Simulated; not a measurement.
**AlO+ (triplet): PBE0, B3LYP over a scan of the distance Al1–O2, 6-31G**

How well do these functionals follow the top wave-function level for AlO+ (triplet) over a scan of the distance Al1–O2?

The runs use an electronic-structure code, Gaussian basis; 6-31G, all electrons in the functionals.

The runs, in order: PBE0, B3LYP, at 1.389 Å; 1.522 Å; 1.733 Å; 1.920 Å; 2.166 Å; 2.424 Å; 2.745 Å; 3.283 Å; 3.853 Å; 4.691 Å; 5.869 Å.

38 further runs of the same task are left out: 18 for a known fault of the program, 17 that didn't finish, 3 set aside as unsound or not needed.

**1. The geometry**

The geometry derives from a PBE0/def2-TZVP stationary point (not a proven minimum). One bond is set to the value named and the two fragments are kept rigid.

2 atoms, charge 1, spin multiplicity 3.

Atoms are counted from 1 here; the program's logs count them from 0.

Bond lengths: Al1–O2 1.733 Å.

As a file:

```xyz
2
AlO
Al    0.00000    0.00000    0.00000
O     0.00000    0.00000    1.73290
```

No dispersion term is added. B3LYP takes the VWN-RPA correlation.

The geometry shown and the zero of energy belong to the point 1.733 Å. The yardstick, FCI, and other wave-function levels (R restricted, U unrestricted, valence and pair active spaces) come from earlier runs.

**2. PBE0, 1.389 Å**

in.yaml

```yaml
crystal:
  periodic: [false, false, false]
  atoms:
    - {symbol: Al, position_ang: [0.000000, 0.000000, 0.000000]}
    - {symbol: O, position_ang: [0.000000, 0.000000, 1.389000]}
basis:
  gaussian: {orbitals: 6-31G}
total_charge: 1
magnetization: {spin_polarized: true, initial_magnetization: 2}
hamiltonian: {xc: {name: PBE0}}
output: {orbitals: {seedname: orbitals}}
```

Command:

```
$ dft run in.yaml --threads 1 --pin off --events-out ev --progress --plain --max-ram 2393MiB
```

Standard output:

```text
Functional definition: PBE0
  name "PBE0"
  cite "Adamo & Barone, J. Chem. Phys. 110, 6158 (1999) doi:10.1063/1.478522"
  cite "Perdew, Burke & Ernzerhof, Phys. Rev. Lett. 77, 3865 (1996) doi:10.1103/PhysRevLett.77.3865"
  parent pbe
  parameter a = 0.25
  parameter kappa = 0.804
  parameter beta = 0.06672455060314922
  exchange = (1 - a)*pbe_x(kappa = kappa, mu = beta*pi^2/3) + a*exact_x
  correlation = pbe_c(beta = beta)
218 factors; integrals over basis functions are off by at most 1.1e-4 eV
mean field evaluation 1: about -8610.3649 eV, gradient 5.2e1 eV
mean field evaluation 2: about -8548.4339 eV, gradient 1.1e2 eV
mean field evaluation 4: about -8622.2649 eV, gradient 6.5e-1 eV
mean field evaluation 8: about -8622.2777 eV, gradient 1.3e-2 eV
mean field evaluation 16: about -8622.2777 eV, gradient 3.4e-5 eV
mean field -8622.27769558 eV, -316.8628609230 hartree, gradient 9.8e-7 eV, S^2 2.001401; 1 other end points of the search recorded, 0 dependent functions left out
reference -8622.27772448 eV, -316.8628619850 hartree; 11, 9 occupied and 11, 13 virtual orbitals, 218 factors
Total energy: -8622.27772448 eV, -316.8628619850 hartree
```

Run time: 1 s. Hardware: 1 thread of Arm Neoverse V1, shared host.

From the report: ⟨S²⟩ of the determinant 2.001 (pure triplet: 2.00).

Orbitals, density, ELF and potential are computed afterwards from the orbital file.

Frontier orbitals at PBE0/6-31G (alpha spin), with the share of their density that lies nearest to each atom:

| orbital | energy (eV) | lies on |
| --- | --- | --- |
| HOMO | -15.43 | Al1 86 %; O2 14 % |
| LUMO | -8.41 | Al1 86 %; O2 14 % |

ELF in a plane through or near 2 of the atoms.

Ten even steps from '0' (0.00) to '9' (0.99):
```
0000000000000000000000000000
0000000000000000000000000000
0000002333110000000000000000
0000246776420000000000000000
0001568887431000000000000000
0015899997431111111110000000
0138999974111223333332000000
0259999740000246666654210000
0379999313773147568875320000
0479998116776146237886320000
0479998116677145457886320000
0379999314773147558875320000
0259999741110246566654210000
0138999974111223333332000000
0015899997431111111110000000
0001568887431000000000000000
0000246776420000000000000000
0000002332110000000000000000
0000000000000000000000000000
0000000000000000000000000000
```
The map spans 6.6 Å across and 5.2 Å up, centred on the molecule. Atoms in the plane (x, y in Å): Al1 (-0.7, 0.0), O2 (0.7, 0.0).

log10 of the density (e/Å³) in the same plane.

Ten even steps from '0' (-4.0) to '9' (1.7):
```
0000000111111000000000000000
0000111222221111000000000000
0001122223322222211110000000
0112223333333333332221100000
0112233344444333333322110000
1122334444444444444433221000
1223444555555555555544321000
1223445556666666666654332100
1233445567887677887665432100
1234455568999778998765432100
1234455568999778998765432100
1233445567887677887665432100
1223445556666666776654332100
1223444555555555555544321000
1122334444444444444433221000
0112233344444333333322110000
0112223333333333332221100000
0001122223322222211110000000
0000111222221111000000000000
0000000111111000000000000000
```
The map spans 6.6 Å across and 5.2 Å up, centred on the molecule. Atoms in the plane (x, y in Å): Al1 (-0.7, 0.0), O2 (0.7, 0.0).

On the surface of density 0.002 e/bohr³ the electrostatic potential runs from 3.22 V near O2 to 9.99 V near Al1.

The spin density lies nearest to O2 53 %; Al1 47 %.

**3. PBE0, 1.522 Å**

Changes to in.yaml since step 2:

```diff
@@ -4,3 +4,3 @@
     - {symbol: Al, position_ang: [0.000000, 0.000000, 0.000000]}
-    - {symbol: O, position_ang: [0.000000, 0.000000, 1.389000]}
+    - {symbol: O, position_ang: [0.000000, 0.000000, 1.522000]}
 basis:
```

Same command.

Standard output:

```text
Functional definition: PBE0
  name "PBE0"
  cite "Adamo & Barone, J. Chem. Phys. 110, 6158 (1999) doi:10.1063/1.478522"
  cite "Perdew, Burke & Ernzerhof, Phys. Rev. Lett. 77, 3865 (1996) doi:10.1103/PhysRevLett.77.3865"
  parent pbe
  parameter a = 0.25
  parameter kappa = 0.804
  parameter beta = 0.06672455060314922
  exchange = (1 - a)*pbe_x(kappa = kappa, mu = beta*pi^2/3) + a*exact_x
  correlation = pbe_c(beta = beta)
216 factors; integrals over basis functions are off by at most 1.2e-4 eV
mean field evaluation 1: about -8612.7328 eV, gradient 5.1e1 eV
mean field evaluation 2: about -8532.1950 eV, gradient 1.2e2 eV
mean field evaluation 4: about -8624.7297 eV, gradient 9.2e-1 eV
mean field evaluation 8: about -8624.7450 eV, gradient 2.3e-2 eV
mean field evaluation 16: about -8624.2244 eV, gradient 2.7e0 eV
mean field -8624.74505092 eV, -316.9535345591 hartree, gradient 8.7e-6 eV, S^2 2.002440; 1 other end points of the search recorded, 0 dependent functions left out
reference -8624.74507959 eV, -316.9535356127 hartree; 11, 9 occupied and 11, 13 virtual orbitals, 216 factors
Total energy: -8624.74507959 eV, -316.9535356127 hartree
```

Wall time 0.69 s (1 thread of Arm Neoverse V1, shared host).

From the report: ⟨S²⟩ of the determinant 2.002 (pure triplet: 2.00).

**4. PBE0, 1.733 Å**

in.yaml

```yaml
crystal:
  periodic: [false, false, false]
  atoms:
    - {symbol: Al, position_ang: [0.000000, 0.000000, 0.000000]}
    - {symbol: O, position_ang: [0.000000, 0.000000, 1.732900]}
basis:
  gaussian: {orbitals: 6-31G}
total_charge: 1
magnetization: {spin_polarized: true, initial_magnetization: 2}
hamiltonian: {xc: {name: PBE0}}
output: {forces: true, orbitals: {seedname: orbitals}}
```

Same command.

Standard output, cut to the lines that bear on the results:

```text
Functional definition: PBE0
  name "PBE0"
  cite "Adamo & Barone, J. Chem. Phys. 110, 6158 (1999) doi:10.1063/1.478522"
  cite "Perdew, Burke & Ernzerhof, Phys. Rev. Lett. 77, 3865 (1996) doi:10.1103/PhysRevLett.77.3865"
  parent pbe
[...]
213 factors; integrals over basis functions are off by at most 1.5e-4 eV
[...]
mean field -8626.18544791 eV, -317.0064681721 hartree, gradient 1.8e-5 eV, S^2 2.007491; 0 other end points of the search recorded, 0 dependent functions left out
[...]
reference -8626.18547543 eV, -317.0064691834 hartree; 11, 9 occupied and 11, 13 virtual orbitals, 213 factors
Total energy: -8626.18547543 eV, -317.0064691834 hartree
Atom 0 at     0.000000     0.000000     0.000000 Å, force    -0.000000    -0.000000    -2.676152 eV/Å
Atom 1 at     0.000000     0.000000     1.732900 Å, force     0.000000     0.000000     2.676152 eV/Å
Dipole moment:     0.000000    -0.000000    -0.980343 e Å
```

Wall time 0.72 s (1 thread of Arm Neoverse V1, shared host).

From the report: ⟨S²⟩ of the determinant 2.007 (pure triplet: 2.00).

The fields below are evaluated on a grid from the run's orbitals.

Frontier orbitals at PBE0/6-31G (alpha spin), with the share of their density that lies nearest to each atom:

```csv
orbital,energy (eV),lies on
HOMO-1,-17.14,O2 95 %
HOMO,-15.46,Al1 82 %; O2 18 %
LUMO,-8.71,Al1 87 %; O2 13 %
```

ELF in a plane through or near 2 of the atoms.

Ten even steps from ' ' (0.00) to '@' (0.99):
```
                                                        
                                                        
          ..::----::::..                                
        ::++**####**++--..                              
      ..==##%%%%%%##**==..                              
      ==%%@@@@@@%%##**==::................              
    ::##@@@@@@@@**--::..::::::::--------::....          
  ::++@@@@@@@@##..        --==++********++--::          
  --**@@@@@@@@--..++##**::--++##****##%%##==--..        
  --##@@@@@@%%..::####%%==--++##==..--%%##++==..        
  --##@@@@@@%%..--##++##==--++##==..--%%##++==..        
  --**@@@@@@@@--..**##**::--++##****##%%##==--..        
  ::++@@@@@@@@**..........--==++********++--::          
    ::##@@@@@@@@**--::::::::::::--------::....          
      ==%%@@@@@@%%##**==::..............                
      ..==##%%%%%%##**==..                              
        ::++**####**++--..                              
          ..::----::::..                                
                                                        
                                                        
```
The map spans 6.9 Å across and 5.2 Å up, centred on the molecule. Atoms in the plane (x, y in Å): Al1 (-0.9, 0.0), O2 (0.9, 0.0).

log10 of the density (e/Å³) in the same plane.

Ten even steps from '0' (-4.0) to '9' (1.7):
```
0000000111111000000000000000
0000111222221111000000000000
0001122233322222111110000000
0112233333333333332221100000
0112233344444333333322100000
1122344444444444444433210000
1223344555555555555544321000
1223445556665566666654432000
1233455568887667787765432100
1233455579997667888765432100
1233455679997667888765432100
1233455568887667777765432100
1223445556665566676654432000
1223344555555555555544321000
1122344444444444444433210000
0112233344443333333322100000
0112233333333333333221100000
0001122233322222111110000000
0000111122221111000000000000
0000000111110000000000000000
```
The map spans 6.9 Å across and 5.2 Å up, centred on the molecule. Atoms in the plane (x, y in Å): Al1 (-0.9, 0.0), O2 (0.9, 0.0).

On the surface of density 0.002 e/bohr³ the electrostatic potential runs from 3.30 V near O2 to 9.64 V near Al1.

The spin density lies nearest to O2 61 %; Al1 39 %.

**5. PBE0, 1.920 Å**

in.yaml

```yaml
crystal:
  periodic: [false, false, false]
  atoms:
    - {symbol: Al, position_ang: [0.000000, 0.000000, 0.000000]}
    - {symbol: O, position_ang: [0.000000, 0.000000, 1.920000]}
basis:
  gaussian: {orbitals: 6-31G}
total_charge: 1
magnetization: {spin_polarized: true, initial_magnetization: 2}
hamiltonian: {xc: {name: PBE0}}
output: {orbitals: {seedname: orbitals}}
```

The command is unchanged.

Standard output:

```text
Functional definition: PBE0
  name "PBE0"
  cite "Adamo & Barone, J. Chem. Phys. 110, 6158 (1999) doi:10.1063/1.478522"
  cite "Perdew, Burke & Ernzerhof, Phys. Rev. Lett. 77, 3865 (1996) doi:10.1103/PhysRevLett.77.3865"
  parent pbe
  parameter a = 0.25
  parameter kappa = 0.804
  parameter beta = 0.06672455060314922
  exchange = (1 - a)*pbe_x(kappa = kappa, mu = beta*pi^2/3) + a*exact_x
  correlation = pbe_c(beta = beta)
213 factors; integrals over basis functions are off by at most 1.8e-4 eV
mean field evaluation 1: about -8612.2724 eV, gradient 5.2e1 eV
mean field evaluation 2: about -8473.9397 eV, gradient 1.1e2 eV
mean field evaluation 4: about -8626.2314 eV, gradient 1.8e0 eV
mean field evaluation 8: about -8626.3305 eV, gradient 2.8e-1 eV
mean field evaluation 16: about -8626.3395 eV, gradient 4.3e-5 eV
mean field -8626.33951920 eV, -317.0121301876 hartree, gradient 4.3e-5 eV, S^2 2.018630; 1 other end points of the search recorded, 0 dependent functions left out
reference -8626.33954508 eV, -317.0121311388 hartree; 11, 9 occupied and 11, 13 virtual orbitals, 213 factors
Total energy: -8626.33954508 eV, -317.0121311388 hartree
```

Wall time 0.72 s (1 thread of Arm Neoverse V1, shared host).

From the report: ⟨S²⟩ of the determinant 2.019 (pure triplet: 2.00).

From 1.733 Å: -14.9 kJ/mol.

**6. PBE0, 2.166 Å**

Changes to in.yaml since step 5:

```diff
@@ -4,3 +4,3 @@
     - {symbol: Al, position_ang: [0.000000, 0.000000, 0.000000]}
-    - {symbol: O, position_ang: [0.000000, 0.000000, 1.920000]}
+    - {symbol: O, position_ang: [0.000000, 0.000000, 2.166000]}
 basis:
```

Same command.

Standard output:

```text
Functional definition: PBE0
  name "PBE0"
  cite "Adamo & Barone, J. Chem. Phys. 110, 6158 (1999) doi:10.1063/1.478522"
  cite "Perdew, Burke & Ernzerhof, Phys. Rev. Lett. 77, 3865 (1996) doi:10.1103/PhysRevLett.77.3865"
  parent pbe
  parameter a = 0.25
  parameter kappa = 0.804
  parameter beta = 0.06672455060314922
  exchange = (1 - a)*pbe_x(kappa = kappa, mu = beta*pi^2/3) + a*exact_x
  correlation = pbe_c(beta = beta)
213 factors; integrals over basis functions are off by at most 2.0e-4 eV
mean field evaluation 1: about -8610.1148 eV, gradient 5.4e1 eV
mean field evaluation 2: about -8453.8231 eV, gradient 1.1e2 eV
mean field evaluation 4: about -8625.3702 eV, gradient 9.5e0 eV
mean field evaluation 8: about -8626.0963 eV, gradient 2.0e-1 eV
mean field evaluation 16: about -8626.1089 eV, gradient 1.0e-4 eV
mean field -8626.10890812 eV, -317.0036553869 hartree, gradient 1.3e-5 eV, S^2 2.033247; 1 other end points of the search recorded, 0 dependent functions left out
reference -8626.10893175 eV, -317.0036562551 hartree; 11, 9 occupied and 11, 13 virtual orbitals, 213 factors
Total energy: -8626.10893175 eV, -317.0036562551 hartree
```

Run time: 0.87 s. Hardware: 1 thread of Arm Neoverse V1, shared host.

From the report: ⟨S²⟩ of the determinant 2.033 (pure triplet: 2.00).

From 1.733 Å: +7.4 kJ/mol.

**7. PBE0, 2.424 Å**

Changes to in.yaml since step 6:

```diff
@@ -4,3 +4,3 @@
     - {symbol: Al, position_ang: [0.000000, 0.000000, 0.000000]}
-    - {symbol: O, position_ang: [0.000000, 0.000000, 2.166000]}
+    - {symbol: O, position_ang: [0.000000, 0.000000, 2.424000]}
 basis:
```

Launched as before.

Standard output, cut to the lines that bear on the results:

```text
Functional definition: PBE0
  name "PBE0"
  cite "Adamo & Barone, J. Chem. Phys. 110, 6158 (1999) doi:10.1063/1.478522"
  cite "Perdew, Burke & Ernzerhof, Phys. Rev. Lett. 77, 3865 (1996) doi:10.1103/PhysRevLett.77.3865"
  parent pbe
[...]
213 factors; integrals over basis functions are off by at most 2.1e-4 eV
[...]
mean field -8625.94579077 eV, -316.9976609346 hartree, gradient 4.0e-6 eV, S^2 2.006981; 7 other end points of the search recorded, 0 dependent functions left out
reference -8625.94581313 eV, -316.9976617566 hartree; 11, 9 occupied and 11, 13 virtual orbitals, 213 factors
Total energy: -8625.94581313 eV, -316.9976617566 hartree
```

Run time: 2.3 s. Hardware: 1 thread of Arm Neoverse V1, shared host.

From the report: ⟨S²⟩ of the determinant 2.007 (pure triplet: 2.00).

From 1.733 Å: +23.1 kJ/mol.

**8. PBE0, 2.745 Å**

Changes to in.yaml since step 7:

```diff
@@ -4,3 +4,3 @@
     - {symbol: Al, position_ang: [0.000000, 0.000000, 0.000000]}
-    - {symbol: O, position_ang: [0.000000, 0.000000, 2.424000]}
+    - {symbol: O, position_ang: [0.000000, 0.000000, 2.745000]}
 basis:
```

The command is unchanged.

Standard output, cut to the lines that bear on the results:

```text
Functional definition: PBE0
  name "PBE0"
  cite "Adamo & Barone, J. Chem. Phys. 110, 6158 (1999) doi:10.1063/1.478522"
  cite "Perdew, Burke & Ernzerhof, Phys. Rev. Lett. 77, 3865 (1996) doi:10.1103/PhysRevLett.77.3865"
  parent pbe
[...]
213 factors; integrals over basis functions are off by at most 2.4e-4 eV
[...]
mean field -8626.01537343 eV, -317.0002180503 hartree, gradient 1.6e-6 eV, S^2 2.005510; 2 other end points of the search recorded, 0 dependent functions left out
reference -8626.01539654 eV, -317.0002188997 hartree; 11, 9 occupied and 11, 13 virtual orbitals, 213 factors
Total energy: -8626.01539654 eV, -317.0002188997 hartree
```

Run time: 1.6 s. Hardware: 1 thread of Arm Neoverse V1, shared host.

From the report: ⟨S²⟩ of the determinant 2.006 (pure triplet: 2.00).

From 1.733 Å: +16.4 kJ/mol.

**9. PBE0, 3.283 Å**

Changes to in.yaml since step 8:

```diff
@@ -4,3 +4,3 @@
     - {symbol: Al, position_ang: [0.000000, 0.000000, 0.000000]}
-    - {symbol: O, position_ang: [0.000000, 0.000000, 2.745000]}
+    - {symbol: O, position_ang: [0.000000, 0.000000, 3.283000]}
 basis:
```

Launched as before.

Standard output, cut to the lines that bear on the results:

```text
Functional definition: PBE0
  name "PBE0"
  cite "Adamo & Barone, J. Chem. Phys. 110, 6158 (1999) doi:10.1063/1.478522"
  cite "Perdew, Burke & Ernzerhof, Phys. Rev. Lett. 77, 3865 (1996) doi:10.1103/PhysRevLett.77.3865"
  parent pbe
[...]
213 factors; integrals over basis functions are off by at most 3.7e-4 eV
[...]
mean field -8625.93391721 eV, -316.9972245893 hartree, gradient 6.2e-6 eV, S^2 2.004560; 2 other end points of the search recorded, 0 dependent functions left out
reference -8625.93394076 eV, -316.9972254548 hartree; 11, 9 occupied and 11, 13 virtual orbitals, 213 factors
Total energy: -8625.93394076 eV, -316.9972254548 hartree
```

Run time: 1.5 s. Hardware: 1 thread of Arm Neoverse V1, shared host.

From the report: ⟨S²⟩ of the determinant 2.005 (pure triplet: 2.00).

From 1.733 Å: +24.3 kJ/mol.

**10. PBE0, 3.853 Å**

in.yaml

```yaml
crystal:
  periodic: [false, false, false]
  atoms:
    - {symbol: Al, position_ang: [0.000000, 0.000000, 0.000000]}
    - {symbol: O, position_ang: [0.000000, 0.000000, 3.853000]}
basis:
  gaussian: {orbitals: 6-31G}
total_charge: 1
magnetization: {spin_polarized: true, initial_magnetization: 2}
hamiltonian: {xc: {name: PBE0}}
output: {forces: true, orbitals: {seedname: orbitals}}
```

Same command.

Standard output, cut to the lines that bear on the results:

```text
Functional definition: PBE0
  name "PBE0"
  cite "Adamo & Barone, J. Chem. Phys. 110, 6158 (1999) doi:10.1063/1.478522"
  cite "Perdew, Burke & Ernzerhof, Phys. Rev. Lett. 77, 3865 (1996) doi:10.1103/PhysRevLett.77.3865"
  parent pbe
[...]
213 factors; integrals over basis functions are off by at most 3.6e-4 eV
[...]
mean field -8625.84466672 eV, -316.9939446945 hartree, gradient 7.1e-6 eV, S^2 2.003253; 3 other end points of the search recorded, 0 dependent functions left out
[...]
reference -8625.84469038 eV, -316.9939455638 hartree; 11, 9 occupied and 11, 13 virtual orbitals, 213 factors
Total energy: -8625.84469038 eV, -316.9939455638 hartree
Atom 0 at     0.000000     0.000000     0.000000 Å, force     0.000000     0.000000     0.129157 eV/Å
Atom 1 at     0.000000     0.000000     3.853000 Å, force    -0.000000     0.000000    -0.129157 eV/Å
Dipole moment:     0.000000     0.000000    -1.369647 e Å
```

It took 1.6 s on 1 thread of Arm Neoverse V1, shared host.

From the report: ⟨S²⟩ of the determinant 2.003 (pure triplet: 2.00).

From 1.733 Å: +32.9 kJ/mol.

**11. PBE0, 4.691 Å**

Changes to in.yaml since step 10:

```diff
@@ -4,3 +4,3 @@
     - {symbol: Al, position_ang: [0.000000, 0.000000, 0.000000]}
-    - {symbol: O, position_ang: [0.000000, 0.000000, 3.853000]}
+    - {symbol: O, position_ang: [0.000000, 0.000000, 4.691000]}
 basis:
```

The command is unchanged.

Standard output, cut to the lines that bear on the results:

```text
Functional definition: PBE0
  name "PBE0"
  cite "Adamo & Barone, J. Chem. Phys. 110, 6158 (1999) doi:10.1063/1.478522"
  cite "Perdew, Burke & Ernzerhof, Phys. Rev. Lett. 77, 3865 (1996) doi:10.1103/PhysRevLett.77.3865"
  parent pbe
[...]
213 factors; integrals over basis functions are off by at most 3.5e-4 eV
[...]
mean field -8625.76090088 eV, -316.9908663567 hartree, gradient 2.3e-8 eV, S^2 2.001960; 2 other end points of the search recorded, 0 dependent functions left out
[...]
reference -8625.76092585 eV, -316.9908672742 hartree; 11, 9 occupied and 11, 13 virtual orbitals, 213 factors
Total energy: -8625.76092585 eV, -316.9908672742 hartree
Atom 0 at     0.000000     0.000000     0.000000 Å, force    -0.000000    -0.000000     0.072112 eV/Å
Atom 1 at     0.000000     0.000000     4.691000 Å, force     0.000000     0.000000    -0.072112 eV/Å
Dipole moment:    -0.000000     0.000000    -1.748950 e Å
```

It took 2.2 s on 1 thread of Arm Neoverse V1, shared host.

From the report: ⟨S²⟩ of the determinant 2.002 (pure triplet: 2.00).

From 1.733 Å: +41.0 kJ/mol.

**12. PBE0, 5.869 Å**

Changes to in.yaml since step 11:

```diff
@@ -4,3 +4,3 @@
     - {symbol: Al, position_ang: [0.000000, 0.000000, 0.000000]}
-    - {symbol: O, position_ang: [0.000000, 0.000000, 4.691000]}
+    - {symbol: O, position_ang: [0.000000, 0.000000, 5.869000]}
 basis:
```

Same command.

Standard output, cut to the lines that bear on the results:

```text
Functional definition: PBE0
  name "PBE0"
  cite "Adamo & Barone, J. Chem. Phys. 110, 6158 (1999) doi:10.1063/1.478522"
  cite "Perdew, Burke & Ernzerhof, Phys. Rev. Lett. 77, 3865 (1996) doi:10.1103/PhysRevLett.77.3865"
  parent pbe
[...]
213 factors; integrals over basis functions are off by at most 1.3e-4 eV
[...]
mean field -8625.71415218 eV, -316.9891483735 hartree, gradient 1.2e-8 eV, S^2 2.001392; 3 other end points of the search recorded, 0 dependent functions left out
[...]
reference -8625.71417810 eV, -316.9891493262 hartree; 11, 9 occupied and 11, 13 virtual orbitals, 213 factors
Total energy: -8625.71417810 eV, -316.9891493262 hartree
Atom 0 at     0.000000     0.000000     0.000000 Å, force    -0.000000    -0.000000     0.016483 eV/Å
Atom 1 at     0.000000     0.000000     5.869000 Å, force     0.000000     0.000000    -0.016483 eV/Å
Dipole moment:    -0.000000    -0.000000    -2.227722 e Å
```

Run time: 2.5 s. Hardware: 1 thread of Arm Neoverse V1, shared host.

From the report: ⟨S²⟩ of the determinant 2.001 (pure triplet: 2.00).

From 1.733 Å: +45.5 kJ/mol.

(Continued in part 2 of 2.)
